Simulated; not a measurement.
According to DFT-HSE06 with PAW potentials, BaTe in the rock salt structure (Fm-3m) relaxes to a = 7.045 Å. Ba has 6 nearest neighbours from 3.52 Å (octahedral); Te has 6 nearest neighbours from 3.52 Å (octahedral).

It is gapped at this level: 2.33 eV (indirect). The valence maximum lies at Γ and the conduction minimum at X (3 equivalent valleys). Gap from HSE06 with spin–orbit coupling: 2.04 eV (at the special points and the edges found without it).

An equation-of-state fit gives a bulk modulus of 30.2 GPa. Bader charges are Ba +1.42, Te -1.42 e.

Measured, for comparison: gap (eV) 3.08 [optical gap; below room temperature; 113 K; as given in M J Lucero, T M Henderson, G E Scuseria, Journal of Physics Condensed Matter (2012), arXiv:1111.4515] against 2.33 (2.04 with spin–orbit coupling); a (Å) 7.007 [room temperature; as given in M J Lucero, T M Henderson, G E Scuseria, Journal of Physics Condensed Matter (2012), arXiv:1111.4515] against 7.045. The calculation is for a static lattice.

The cell was relaxed with HSE06 under the symmetry of its start. The hybrid was solved on a coarse mesh, the path and, where they were found, the r²SCAN edge points; its band edges are the extreme levels among these. Spin–orbit coupling is left out wherever it is not named.

Potentials: the later of the program's two PAW sets.
